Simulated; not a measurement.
**AlSiH (triplet): correlated methods under varied settings at angle Si1–Al2–H3 = 180.0°**

What do other methods and options give for AlSiH (triplet) at this geometry, and how long do they take?

Computed with an electronic-structure code, Gaussian basis. Level: the settings change from run to run.

14 further runs of the same task are left out: 1 for a mislabelled method, 11 that didn't finish, 2 set aside as unsound or not needed.

## 1. What is computed

The geometry derives from a PBE0/def2-TZVP stationary point (not a proven minimum). One angle is set to the value named; bond lengths are kept.

3 atoms, charge 0, spin multiplicity 3.

Atoms are counted from 1 here; the program's logs count them from 0.

Bond lengths: Si1–Al2 2.333 Å, Al2–H3 1.599 Å. Angles: Si1–Al2–H3 180.0°.

Coordinates:

```
Si    0.0000    0.0000    2.0886
Al    0.0000    0.0000   -0.2449
H     0.0000    0.0000   -1.8437
```

## 2. CASCI(4,3)/6-31G*

in.yaml reads:

```yaml
crystal:
  periodic: [false, false, false]
  atoms:
    - {symbol: Si, position_ang: [0.000000, 0.000000, 2.088600]}
    - {symbol: Al, position_ang: [0.000000, 0.000000, -0.244867]}
    - {symbol: H, position_ang: [0.000000, 0.000000, -1.843733]}
basis:
  gaussian: {orbitals: "6-31G*", fitting: {mean_field: def2-universal-jkfit}}
magnetization: {spin_polarized: false, initial_magnetization: 2}
correlation: {active_space: {window: {electrons: 4, orbitals: 3}, fixed_orbitals: true, states: [{multiplicity: 3, weights: [1, 0.5, 1]}]}}
output: {forces: true}
```

The run is started by

```
> dft run in.yaml --threads 1 --pin off --events-out ev --progress --plain --max-ram 2393MiB
```

Output:

```text
Functional definition: HF
  name "HF"
  cite "Fock, Z. Phys. 61, 126 (1930) doi:10.1007/BF01340294"
  parent pbe
  exchange = exact_x
  correlation = 0
274 factors; integrals over basis functions are off by at most 9.1e-2 eV
mean field evaluation 1: about -14457.3046 eV, gradient 7.1e0 eV
mean field evaluation 2: about -14457.6699 eV, gradient 2.3e0 eV
mean field evaluation 4: about -14457.7162 eV, gradient 2.4e-1 eV
mean field -14457.71702332 eV, -531.3113008145 hartree, gradient 2.2e-6 eV, S^2 2.000000; 0 other end points of the search recorded, 0 dependent functions left out
reference -14457.71702332 eV, -531.3113008145 hartree; 15, 13 occupied and 25, 27 virtual orbitals, 274 factors
state -14457.71702332 eV, -531.3113008145 hartree
state -14455.66633870 eV, -531.2359395447 hartree
state -14455.66633866 eV, -531.2359395433 hartree
the calculation of the forces begins
mean field evaluation 8: about -14457.7170 eV, gradient 2.2e-6 eV
Total energy: -14456.48661253 eV, -531.2660840520 hartree
Atom 0 at     0.000000     0.000000     2.088600 Å, force     0.000000    -0.000000    -1.426563 eV/Å
Atom 1 at     0.000000     0.000000    -0.244867 Å, force    -0.000000     0.000000     0.873543 eV/Å
Atom 2 at     0.000000     0.000000    -1.843733 Å, force     0.000000     0.000000     0.553019 eV/Å
Dipole moment:    -0.000000    -0.000000    -0.475211 e Å
```

Wall time 0.24 s (1 thread of Arm Neoverse V1, shared host).

From the report: 2 determinants; active occupations (of the averaged states) 1.40, 1.40, 1.20.

## 3. BCCD on UHF/6-31G

in.yaml reads:

```yaml
crystal:
  periodic: [false, false, false]
  atoms:
    - {symbol: Si, position_ang: [0.000000, 0.000000, 2.088600]}
    - {symbol: Al, position_ang: [0.000000, 0.000000, -0.244867]}
    - {symbol: H, position_ang: [0.000000, 0.000000, -1.843733]}
basis:
  gaussian: {orbitals: 6-31G}
magnetization: {spin_polarized: true, initial_magnetization: 2}
correlation: {method: bccd, electrons: valence}
scf: {lower_state_search: full}
```

The command is unchanged.

Output, shortened:

```text
Functional definition: HF
  name "HF"
  cite "Fock, Z. Phys. 61, 126 (1930) doi:10.1007/BF01340294"
  parent pbe
[...]
310 factors; integrals over basis functions are off by at most 1.4e-4 eV
[...]
mean field -14457.04040715 eV, -531.2864356287 hartree, gradient 2.7e-6 eV, S^2 2.007428; 14 other end points of the search recorded, 0 dependent functions left out
determinant -14457.04040715 eV, -531.2864356287 hartree, with singles and doubles -14459.29236998 eV, -531.3691937362 hartree
determinant -14455.82820285 eV, -531.2418879424 hartree, with singles and doubles -14457.97854569 eV, -531.3209115843 hartree
determinant -14454.74399558 eV, -531.2020440600 hartree, with singles and doubles -14456.69121052 eV, -531.2736028894 hartree
determinant -14453.93203652 eV, -531.1722051150 hartree, with singles and doubles -14455.85629955 eV, -531.2429204773 hartree
determinant -14453.78876997 eV, -531.1669401664 hartree, with singles and doubles -14456.38341262 eV, -531.2622915252 hartree
determinant -14453.72421752 eV, -531.1645679076 hartree, with singles and doubles -14455.89739973 eV, -531.2444308809 hartree
determinant -14453.70853532 eV, -531.1639915975 hartree, with singles and doubles -14455.94908813 eV, -531.2463303945 hartree
10 core orbitals not correlated: weight in the atoms' cores, before any rotation towards them, 1.000 or more for the frozen orbitals, at most 0.000 for the correlated occupied ones
reference -14457.04040715 eV, -531.2864356287 hartree; 5, 3 occupied and 13, 15 virtual orbitals, 310 factors
second order -1.65354993 eV of doubles, -0.00000000 eV of singles
cycle   1  -2.24540722 eV  change    6.6e-3 eV  update   2.0e-2
[...]
cycle   9  -2.23879133 eV  change   -2.8e-6 eV  update   7.1e-6
Total energy: -14459.27919847 eV, -531.3687096925 hartree
```

Run time: 1.4 s. Hardware: 1 thread of Arm Neoverse V1, shared host.

From the report: ⟨S²⟩ of the determinant 2.007 (pure triplet: 2.00); correlation -2.2388 eV; largest double amplitude 0.08.

## 4. CCSD(T) on ROHF/6-31G

Changes to in.yaml since step 3:

```diff
@@ -8,4 +8,4 @@
   gaussian: {orbitals: 6-31G}
-magnetization: {spin_polarized: true, initial_magnetization: 2}
-correlation: {method: bccd, electrons: valence}
-scf: {lower_state_search: full}
+magnetization: {spin_polarized: false, initial_magnetization: 2}
+correlation: {method: ccsd_t, electrons: valence}
+output: {forces: true}
```

Same command.

Output, shortened:

```text
Functional definition: HF
  name "HF"
  cite "Fock, Z. Phys. 61, 126 (1930) doi:10.1007/BF01340294"
  parent pbe
[...]
310 factors; integrals over basis functions are off by at most 1.4e-4 eV
[...]
mean field -14456.99600605 eV, -531.2848039183 hartree, gradient 2.3e-6 eV, S^2 2.000000; 6 other end points of the search recorded, 0 dependent functions left out
[...]
determinant -14456.99600605 eV, -531.2848039183 hartree, with singles and doubles -14459.29159246 eV, -531.3691651630 hartree
determinant -14455.29791534 eV, -531.2224002361 hartree, with singles and doubles -14457.99356552 eV, -531.3214635527 hartree
determinant -14454.66736847 eV, -531.1992280659 hartree, with singles and doubles -14456.69217528 eV, -531.2736383435 hartree
determinant -14453.74066788 eV, -531.1651724473 hartree, with singles and doubles -14456.38150988 eV, -531.2622216007 hartree
determinant -14453.61562535 eV, -531.1605772190 hartree, with singles and doubles -14455.94254306 eV, -531.2460898678 hartree
10 core orbitals not correlated: weight in the atoms' cores, before any rotation towards them, 1.000 or more for the frozen orbitals, at most 0.000 for the correlated occupied ones
reference -14456.99600605 eV, -531.2848039183 hartree; 5, 3 occupied and 13, 15 virtual orbitals, 310 factors
second order -1.66741335 eV of doubles, -0.02727988 eV of singles
cycle   1  -2.29559862 eV  change   -1.2e-5 eV  update   7.7e-4
[...]
cycle   9  -2.29541827 eV  change    3.7e-7 eV  update   6.4e-7
perturbative correction -0.07336641 eV, -0.0026961660 hartree
[...]
Total energy: -14459.36479073 eV, -531.3718551499 hartree
Atom 0 at     0.000000     0.000000     2.088600 Å, force     0.000000    -0.000000     1.260906 eV/Å
Atom 1 at     0.000000     0.000000    -0.244867 Å, force    -0.000000    -0.000000    -0.751621 eV/Å
Atom 2 at     0.000000     0.000000    -1.843733 Å, force     0.000000     0.000000    -0.509285 eV/Å
Dipole moment:    -0.000000     0.000000    -0.367083 e Å
```

Run time: 1.1 s. Hardware: 1 thread of Arm Neoverse V1, shared host.

From the report: correlation -2.3688 eV; T1 0.034; largest double amplitude 0.08.

## 5. NEVPT4(SD)(8,5)/6-31G

Changes to in.yaml since step 4:

```diff
@@ -7,5 +7,4 @@
 basis:
-  gaussian: {orbitals: 6-31G}
+  gaussian: {orbitals: 6-31G, fitting: {mean_field: def2-universal-jkfit}}
 magnetization: {spin_polarized: false, initial_magnetization: 2}
-correlation: {method: ccsd_t, electrons: valence}
-output: {forces: true}
+correlation: {method: fic_nevpt4_sd, electrons: outside_noble_gas, active_space: {window: {electrons: 8, orbitals: 5}}}
```

Same command.

Output:

```text
Functional definition: HF
  name "HF"
  cite "Fock, Z. Phys. 61, 126 (1930) doi:10.1007/BF01340294"
  parent pbe
  exchange = exact_x
  correlation = 0
274 factors; integrals over basis functions are off by at most 9.1e-2 eV
mean field evaluation 1: about -14456.6641 eV, gradient 6.5e0 eV
mean field evaluation 2: about -14456.9646 eV, gradient 1.8e0 eV
mean field evaluation 4: about -14456.9957 eV, gradient 2.1e-1 eV
mean field evaluation 8: about -14456.7640 eV, gradient 1.7e0 eV
mean field -14456.99605663 eV, -531.2848057774 hartree, gradient 1.1e-6 eV, S^2 2.000000; 2 other end points of the search recorded, 0 dependent functions left out
reference -14456.99605663 eV, -531.2848057774 hartree; 15, 13 occupied and 13, 15 virtual orbitals, 274 factors
state -14456.99605663 eV, -531.2848057774 hartree
state -14456.99605663 eV, -531.2848057774 hartree; corrected -14459.14209592 eV, -531.3636712665 hartree
Total energy: -14459.14209592 eV, -531.3636712665 hartree
```

Run time: 0.48 s. Hardware: 1 thread of Arm Neoverse V1, shared host.

From the report: 2 determinants; active occupations 2.00, 2.00, 2.00, 1.00, 1.00.

## 6. NEVPT2(2,4)/def2-SVP

in.yaml reads:

```yaml
crystal:
  periodic: [false, false, false]
  atoms:
    - {symbol: Si, position_ang: [0.000000, 0.000000, 2.088600]}
    - {symbol: Al, position_ang: [0.000000, 0.000000, -0.244867]}
    - {symbol: H, position_ang: [0.000000, 0.000000, -1.843733]}
basis:
  gaussian: {orbitals: def2-SVP}
magnetization: {spin_polarized: false, initial_magnetization: 2}
correlation: {method: sc_nevpt2, electrons: all, active_space: {window: {electrons: 2, orbitals: 4}}}
accuracy: high
scf: {lower_state_search: off}
output: {forces: true}
```

Launched as before.

Output, shortened:

```text
Functional definition: HF
  name "HF"
  cite "Fock, Z. Phys. 61, 126 (1930) doi:10.1007/BF01340294"
  parent pbe
[...]
665 factors; integrals over basis functions are off by at most 3.9e-9 eV
[...]
mean field -14453.87534382 eV, -531.1701216969 hartree, gradient 2.3e-8 eV, S^2 2.000000; 0 other end points of the search recorded, 0 dependent functions left out
reference -14453.87534382 eV, -531.1701216969 hartree; 15, 13 occupied and 26, 28 virtual orbitals, 665 factors
state -14454.02658119 eV, -531.1756795678 hartree
state -14454.02658119 eV, -531.1756795678 hartree; corrected -14457.64927877 eV, -531.3088112480 hartree
[...]
Total energy: -14457.64927877 eV, -531.3088112480 hartree
Atom 0 at     0.000000     0.000000     2.088600 Å, force     0.000000    -0.000000     0.064144 eV/Å
Atom 1 at     0.000000     0.000000    -0.244867 Å, force    -0.000000     0.000000    -0.227982 eV/Å
Atom 2 at     0.000000     0.000000    -1.843733 Å, force     0.000000    -0.000000     0.163838 eV/Å
Dipole moment:     0.000000    -0.000000    -0.424752 e Å
Checks for a lower state left out: stability, starts, cluster_reference, orbital_swaps, neighbouring_geometries, increment
```

Wall time 1.2 s (1 thread of Arm Neoverse V1, shared host).

From the report: 8 determinants; active occupations 0.98, 0.98, 0.02, 0.02.

## 7. CCSD(T) on UHF/6-31++G**

in.yaml reads:

```yaml
crystal:
  periodic: [false, false, false]
  atoms:
    - {symbol: Si, position_ang: [0.000000, 0.000000, 2.088600]}
    - {symbol: Al, position_ang: [0.000000, 0.000000, -0.244867]}
    - {symbol: H, position_ang: [0.000000, 0.000000, -1.843733]}
basis:
  gaussian: {orbitals: "6-31++G**"}
magnetization: {spin_polarized: true, initial_magnetization: 2}
correlation: {method: ccsd_t, electrons: valence}
```

Launched as before.

Output, shortened:

```text
Functional definition: HF
  name "HF"
  cite "Fock, Z. Phys. 61, 126 (1930) doi:10.1007/BF01340294"
  parent pbe
[...]
427 factors; integrals over basis functions are off by at most 1.4e-3 eV
[...]
mean field -14457.87153442 eV, -531.3169789927 hartree, gradient 9.0e-6 eV, S^2 2.026747; 2 other end points of the search recorded, 0 dependent functions left out
determinant -14457.87153442 eV, -531.3169789927 hartree, with singles and doubles -14461.62559731 eV, -531.4549382591 hartree
determinant -14456.40573861 eV, -531.2631119902 hartree, with singles and doubles -14459.97332760 eV, -531.3942184674 hartree
determinant -14455.51747593 eV, -531.2304689387 hartree, with singles and doubles -14459.05055810 eV, -531.3603073138 hartree
10 core orbitals not correlated: weight in the atoms' cores, before any rotation towards them, 1.000 or more for the frozen orbitals, at most 0.000 for the correlated occupied ones
reference -14457.87153442 eV, -531.3169789927 hartree; 5, 3 occupied and 37, 39 virtual orbitals, 427 factors
second order -2.95283045 eV of doubles, -0.00000000 eV of singles
cycle   1  -3.73988531 eV  change   -6.7e-2 eV  update   1.6e-2
[...]
cycle  10  -3.74822824 eV  change    2.3e-6 eV  update   3.8e-6
perturbative correction -0.16196581 eV, -0.0059521337 hartree
Total energy: -14461.78172847 eV, -531.4606759736 hartree
```

Wall time 1.7 s (1 thread of Arm Neoverse V1, shared host).

From the report: ⟨S²⟩ of the determinant 2.027 (pure triplet: 2.00); correlation -3.9102 eV; T1 0.030; largest double amplitude 0.06.

## 8. NEVPT2(4,5)/def2-mTZVP

in.yaml reads:

```yaml
crystal:
  periodic: [false, false, false]
  atoms:
    - {symbol: Si, position_ang: [0.000000, 0.000000, 2.088600]}
    - {symbol: Al, position_ang: [0.000000, 0.000000, -0.244867]}
    - {symbol: H, position_ang: [0.000000, 0.000000, -1.843733]}
basis:
  gaussian: {orbitals: def2-mTZVP}
magnetization: {spin_polarized: false, initial_magnetization: 2}
hamiltonian: {pseudopotentials: {relativity: scalar}}
correlation: {method: sc_nevpt2, electrons: outside_noble_gas, active_space: {window: {electrons: 4, orbitals: 5}}}
accuracy: high
output: {forces: true}
```

Same command.

Output, shortened:

```text
Functional definition: HF
  name "HF"
  cite "Fock, Z. Phys. 61, 126 (1930) doi:10.1007/BF01340294"
  parent pbe
[...]
752 factors; integrals over basis functions are off by at most 3.3e-9 eV
[...]
mean field -14484.05696392 eV, -532.2792757775 hartree, gradient 2.0e-8 eV, S^2 2.000000; 0 other end points of the search recorded, 0 dependent functions left out
reference -14484.05696392 eV, -532.2792757775 hartree; 15, 13 occupied and 32, 34 virtual orbitals, 752 factors
state -14484.61722592 eV, -532.2998650262 hartree
state -14484.61722592 eV, -532.2998650262 hartree; corrected -14486.87811234 eV, -532.3829510697 hartree
[...]
Total energy: -14486.87811234 eV, -532.3829510697 hartree
Relativity: scalar
Atom 0 at     0.000000     0.000000     2.088600 Å, force     0.000000     0.000000     0.416427 eV/Å
Atom 1 at     0.000000     0.000000    -0.244867 Å, force    -0.000000    -0.000000    -0.435191 eV/Å
Atom 2 at     0.000000     0.000000    -1.843733 Å, force    -0.000000    -0.000000     0.018764 eV/Å
Dipole moment:    -0.000000     0.000000    -0.364343 e Å
```

It took 4.5 s on 1 thread of Arm Neoverse V1, shared host.

From the report: 24 determinants; active occupations 1.95, 1.00, 1.00, 0.03, 0.02.

## 9. NEVPT2(2,7)/6-31G

in.yaml reads:

```yaml
crystal:
  periodic: [false, false, false]
  atoms:
    - {symbol: Si, position_ang: [0.000000, 0.000000, 2.088600]}
    - {symbol: Al, position_ang: [0.000000, 0.000000, -0.244867]}
    - {symbol: H, position_ang: [0.000000, 0.000000, -1.843733]}
basis:
  gaussian: {orbitals: 6-31G}
magnetization: {spin_polarized: false, initial_magnetization: 2}
correlation: {method: sc_nevpt2, electrons: valence, active_space: {window: {electrons: 2, orbitals: 7}, states: [{multiplicity: 3, weights: [1, 1, 0.5, 1]}], root: 2}}
output: {forces: true}
```

Launched as before.

Output, shortened:

```text
Functional definition: HF
  name "HF"
  cite "Fock, Z. Phys. 61, 126 (1930) doi:10.1007/BF01340294"
  parent pbe
[...]
541 factors; integrals over basis functions are off by at most 5.7e-8 eV
[...]
mean field -14456.99608097 eV, -531.2848066716 hartree, gradient 3.1e-6 eV, S^2 2.000000; 2 other end points of the search recorded, 0 dependent functions left out
reference -14456.99608097 eV, -531.2848066716 hartree; 15, 13 occupied and 13, 15 virtual orbitals, 541 factors
state -14457.10819136 eV, -531.2889266526 hartree
state -14454.71470808 eV, -531.2009677645 hartree
state -14454.71470131 eV, -531.2009675154 hartree
state -14454.60516057 eV, -531.1969419677 hartree
state -14457.10819136 eV, -531.2889266526 hartree; corrected -14458.68414514 eV, -531.3468418857 hartree
state -14454.71470808 eV, -531.2009677645 hartree; corrected -14456.00955125 eV, -531.2485523731 hartree
state -14454.71470131 eV, -531.2009675154 hartree; corrected -14456.00954447 eV, -531.2485521240 hartree
state -14454.60516057 eV, -531.1969419677 hartree; corrected -14455.91136772 eV, -531.2449441949 hartree
an earlier search ended where averaged states of different weights were degenerate, so these states were given the mean of their weights and the orbitals were optimised with it
WARN: 1 active orbitals are nearly empty or full. The corrections depend on them more than the energy does, and are more stable in an active space without them
[...]
Total energy: -14456.00954447 eV, -531.2485521240 hartree
Atom 0 at     0.000000     0.000000     2.088600 Å, force     0.000000    -0.000000     3.546375 eV/Å
Atom 1 at     0.000000     0.000000    -0.244867 Å, force    -0.000000     0.000000    -3.516636 eV/Å
Atom 2 at     0.000000     0.000000    -1.843733 Å, force     0.000000    -0.000000    -0.029738 eV/Å
Dipole moment:     0.000000    -0.000000     0.191155 e Å
```

Wall time 4.2 s (1 thread of Arm Neoverse V1, shared host).

From the report: 49 determinants; active occupations (of the averaged states) 0.64, 0.63, 0.37, 0.36, 0.00, 0.00, 0.00. The report marks this result as in doubt.

## 10. CASSCF(2,6)/6-31G

in.yaml reads:

```yaml
crystal:
  periodic: [false, false, false]
  atoms:
    - {symbol: Si, position_ang: [0.000000, 0.000000, 2.088600]}
    - {symbol: Al, position_ang: [0.000000, 0.000000, -0.244867]}
    - {symbol: H, position_ang: [0.000000, 0.000000, -1.843733]}
basis:
  gaussian: {orbitals: 6-31G}
magnetization: {spin_polarized: false, initial_magnetization: 2}
correlation: {active_space: {window: {electrons: 2, orbitals: 6}}}
accuracy: high
```

The command is unchanged.

Output:

```text
Functional definition: HF
  name "HF"
  cite "Fock, Z. Phys. 61, 126 (1930) doi:10.1007/BF01340294"
  parent pbe
  exchange = exact_x
  correlation = 0
569 factors; integrals over basis functions are off by at most 3.3e-9 eV
mean field evaluation 1: about -14456.6594 eV, gradient 6.5e0 eV
mean field evaluation 2: about -14456.6629 eV, gradient 6.5e0 eV
mean field evaluation 4: about -14456.9928 eV, gradient 7.1e-1 eV
mean field evaluation 8: about -14456.9961 eV, gradient 7.6e-4 eV
mean field evaluation 16: about -14456.9957 eV, gradient 1.3e-1 eV
mean field -14456.99608099 eV, -531.2848066726 hartree, gradient 4.0e-8 eV, S^2 2.000000; 2 other end points of the search recorded, 0 dependent functions left out
reference -14456.99608099 eV, -531.2848066726 hartree; 15, 13 occupied and 13, 15 virtual orbitals, 569 factors
state -14457.17102594 eV, -531.2912357809 hartree
Total energy: -14457.17102594 eV, -531.2912357809 hartree
```

Wall time 0.9 s (1 thread of Arm Neoverse V1, shared host).

From the report: 36 determinants; active occupations 0.98, 0.98, 0.02, 0.02, 0.00, 0.00.

## 11. The runs in one table

Where basis and cores are those of an earlier FCI/6-31G run (-14459.4012 eV), and the state is the same kind, the miss against it is given. † marks a result that the program doubts.

| level | correlated | functions | energy (eV) | from FCI (meV) | time |
| --- | --- | --- | --- | --- | --- |
| CASCI(4,3)/6-31G* (mean of several states) |  | 40 | -14456.4866 |  | 0.24 s |
| BCCD on UHF/6-31G | valence | 28 | -14459.2792 | 122.0 | 1.4 s |
| CCSD(T) on ROHF/6-31G | valence | 28 | -14459.3648 | 36.4 | 1.1 s |
| NEVPT4(SD)(8,5)/6-31G | outside noble gas | 28 | -14459.1421 | 259.1 | 0.48 s |
| NEVPT2(2,4)/def2-SVP | all | 41 | -14457.6493 |  | 1.2 s |
| CCSD(T) on UHF/6-31++G** | valence | 52 | -14461.7817 |  | 1.7 s |
| NEVPT2(4,5)/def2-mTZVP (relativity set) | outside noble gas | 47 | -14486.8781 |  | 4.5 s |
| NEVPT2(2,7)/6-31G (excited root 2 of an average) † | valence | 28 | -14456.0095 |  | 4.2 s |
| CASSCF(2,6)/6-31G |  | 28 | -14457.1710 | 2230.2 | 0.9 s |

## 12. What came out

| quantity | value |
| --- | --- |
| runs | 9 |
| quickest | CASCI(4,3)/6-31G* (mean of several states), 0.24 s |
| slowest | NEVPT2(4,5)/def2-mTZVP (relativity set), 4.5 s |

What this shows: Total energies in different bases, with other cores or another treatment of relativity can't be set against each other. NEVPT2(4,5)/def2-mTZVP (relativity set) took 19 times as long as CASCI(4,3)/6-31G* (mean of several states); the jobs differ in more than the method. Among the correlated runs with a miss given, it spans +36 to +259 meV. Hartree-Fock, CASSCF and CASCI lack dynamic correlation by design.
